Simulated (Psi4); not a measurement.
# CS (carbon monosulfide) at M06-2X/cc-pVTZ

Aim: the vertical ionisation energy of CS (carbon monosulfide) at M06-2X/cc-pVTZ, from 2 runs. 

The results are computed with Psi4 1.11.

7 further runs of the same task are left out: 5 that didn't finish, 2 set aside as unsound or not needed.

**What was measured.**

NIST CCCBDB quotes, for the gas: dipole moment 1.98 D.

The results are compared with them further down.

### Step 1. The system as given

CS: 2 atoms, total charge 0, spin state singlet. SMILES: `[C-]#[S+]`. Geometry: the measured bond length.

Bond lengths: C1–S2 1.535 Å.

### Step 2. Energy and gradient at M06-2X/cc-pVTZ

Contents of job.in:

```
memory 1600 mb

molecule mol {
  0 1
  C      0.000000     0.000000     0.000000
  S      0.000000     0.000000     1.534941
  symmetry c1
}

set basis cc-pVTZ
set puream true
set e_convergence 1e-09
set d_convergence 1e-08
set scf_type pk
set dft_radial_points 99
set dft_spherical_points 590

e_tot, wfn = gradient('m06-2x', return_wfn=True)
oeprop(wfn, 'WIBERG_LOWDIN_INDICES', 'LOWDIN_CHARGES', 'QUADRUPOLE')
print_variables()
```

Command:

```console
$ psi4 job.in job.out -n 1
```

job.out:

```text
[...]
  Running in c1 symmetry.
[...]
  Nuclear repulsion =   33.096394079199136
[...]
  Multiplicity = 1
[...]
  Nalpha       = 11
  Nbeta        = 11
[...]
    Number of basis functions: 64
[...]
   @RKS iter   1:  -436.14289265339670   -3.89002e-01   5.47898e-03 DIIS/ADIIS
[...]
   @RKS iter  10:  -436.21020641152114   -5.40012e-12   1.51502e-09 DIIS
[...]
    Orbital Energies [Eh]
    ---------------------
    Doubly Occupied:
       1A    -89.977908     2A    -10.643433     3A     -8.319220
       4A     -6.235706     5A     -6.235706     6A     -6.235227
       7A     -0.926438     8A     -0.593015     9A     -0.411166
      10A     -0.411166    11A     -0.373237
[...]
  @RKS Final Energy:  -436.21020641152114
   => Energetics <=
    Nuclear Repulsion Energy =             33.0963940791991362
    One-Electron Energy =                -665.9563969881412504
    Two-Electron Energy =                 211.3502178545626862
    DFT Exchange-Correlation Energy =     -14.7004213571416980
    Empirical Dispersion Energy =           0.0000000000000000
    VV10 Nonlocal Energy =                  0.0000000000000000
    Total Energy =                       -436.2102064115210851
[...]
  -Total Gradient:
     Atom            X                  Y                   Z
    ------   -----------------  -----------------  -----------------
       1        0.000000000000    -0.000000000000    -0.008158336150
       2       -0.000000000000     0.000000000000     0.008209624202
[...]
 Multipole Moments:
 ------------------------------------------------------------------------------------
     Multipole            Electronic (a.u.)      Nuclear  (a.u.)        Total (a.u.)
 ------------------------------------------------------------------------------------
 L = 1.  Multiply by 2.5417464519 to convert [e a0] to [Debye]
 Dipole X            :          0.0000000            0.0000000            0.0000000
 Dipole Y            :         -0.0000000            0.0000000           -0.0000000
 Dipole Z            :          0.7216825            0.0110540            0.7327364
 Magnitude           :                                                    0.7327364
 L = 2.  Multiply by 1.3450342976 to convert [e a0^2] to [Debye ang]
 Quadrupole XX       :        -13.5226548            0.0000000          -13.5226548
 Quadrupole XY       :          0.0000000            0.0000000            0.0000000
[...]
```

Wall time 8.4 s (1 thread of Intel Xeon 6975P-C (Granite Rapids), shared host); peak memory 0.93 GiB.

### Step 3. The doublet cation at the same level

Contents of cs.xyz:

```xyz
2
CS
C      0.000000     0.000000     0.000000
S      0.000000     0.000000     1.534941
```

Contents of calc.py:

```python
import psi4

psi4.set_memory(1600000000)
psi4.set_num_threads(1)
psi4.set_output_file('cs.out', False)

with open('cs.xyz') as f:
    atoms = ''.join(f.readlines()[2:])
geom = psi4.geometry('1 2\n' + atoms + 'symmetry c1')

options = {'basis': 'cc-pVTZ', 'reference': 'uks', 'puream': True, 'e_convergence': 1e-09, 'd_convergence': 1e-08, 'scf_type': 'pk', 'dft_radial_points': 99, 'dft_spherical_points': 590, 'maxiter': 200}
psi4.set_options(options)

e_tot = psi4.gradient('m06-2x')
print('gradient / Eh bohr^-1')
print(e_tot.np.round(6))
```

Command:

```console
$ python calc.py
```

cs.out:

```text
[...]
  Running in c1 symmetry.
[...]
  Nuclear repulsion =   33.096394079199136
[...]
  Multiplicity = 2
[...]
  Nalpha       = 11
  Nbeta        = 10
[...]
    Number of basis functions: 64
[...]
   @UKS iter   1:  -435.76533717515787   -1.14465e-02   2.78865e-03 DIIS/ADIIS
[...]
   @UKS iter  13:  -435.78972684059676   -2.78533e-12   5.25599e-09 DIIS
[...]
   @S^2 Observed:                8.231448135E-01
[...]
    Orbital Energies [Eh]
    ---------------------
    Alpha Occupied:
       1A    -90.332973     2A    -11.031157     3A     -8.664720
       4A     -6.584491     5A     -6.578168     6A     -6.578168
       7A     -1.252245     8A     -0.926696     9A     -0.765381
      10A     -0.722880    11A     -0.722880
    Alpha Virtual:
      12A     -0.364428    13A     -0.364428    14A     -0.134893
      15A      0.015923    16A      0.057537    17A      0.057537
      18A      0.086653    19A      0.086659    20A      0.101233
      21A      0.119388    22A      0.152564    23A      0.152564
      24A      0.195535    25A      0.195535    26A      0.386555
[...]
  @UKS Final Energy:  -435.78972684059676
   => Energetics <=
    Nuclear Repulsion Energy =             33.0963940791991362
    One-Electron Energy =                -658.5148745129278041
    Two-Electron Energy =                 204.1629674875863998
    DFT Exchange-Correlation Energy =     -14.5342138944545045
    Empirical Dispersion Energy =           0.0000000000000000
    VV10 Nonlocal Energy =                  0.0000000000000000
    Total Energy =                       -435.7897268405967566
[...]
 Multipole Moments:
 ------------------------------------------------------------------------------------
     Multipole            Electronic (a.u.)      Nuclear  (a.u.)        Total (a.u.)
 ------------------------------------------------------------------------------------
 L = 1.  Multiply by 2.5417464519 to convert [e a0] to [Debye]
 Dipole X            :         -0.0000000            0.0000000           -0.0000000
 Dipole Y            :         -0.0000000            0.0000000           -0.0000000
 Dipole Z            :         -0.3096372            0.0110540           -0.2985833
 Magnitude           :                                                    0.2985833
[...]
  -Total Gradient:
     Atom            X                  Y                   Z
    ------   -----------------  -----------------  -----------------
       1       -0.000000000000    -0.000000000000    -0.063290567320
       2       -0.000000000000    -0.000000000000     0.063275103078
[...]
```

The script printed:

```text
gradient / Eh bohr^-1
[[-0.       -0.       -0.063291]
 [-0.       -0.        0.063275]]
```

It took 11 s on 1 thread of Intel Xeon 6975P-C (Granite Rapids), shared host; peak memory 0.93 GiB.

### Step 4. Outcome

Level: M06-2X/cc-pVTZ.

| quantity | value |
| --- | --- |
| singlet CS: total energy | -436.21021 Eh |
| singlet CS: dipole moment | 1.86 D |
| singlet CS: HOMO energy | -10.16 eV |
| singlet CS: LUMO energy | -1.20 eV |
| singlet CS: HOMO–LUMO gap | 8.96 eV |
| singlet CS: largest force on an atom | 0.422 eV/Å |
| doublet cation: total energy | -435.78973 Eh |
| doublet cation: HOMO energy (highest over α and β) | -19.29 eV |
| doublet cation: LUMO energy (lowest over α and β) | -12.53 eV |
| doublet cation: ⟨S²⟩ | 0.823 |
| doublet cation: largest force on an atom | 3.255 eV/Å |
| vertical ionisation energy (to the doublet cation) | 11.442 eV |

**Reading.** Removing an electron at fixed nuclei costs 11.44 eV (264 kcal/mol). The largest force (singlet CS) is 0.42 eV/Å: the shape isn't a stationary point for this species at this level. −ε(HOMO) before ionisation, 10.16 eV, is 1.29 eV below this ionisation energy. At M06-2X/cc-pVTZ: Experiment gives 1.98 D for the dipole moment (NIST CCCBDB), so the computed value is 0.12 D (6 %) too low.
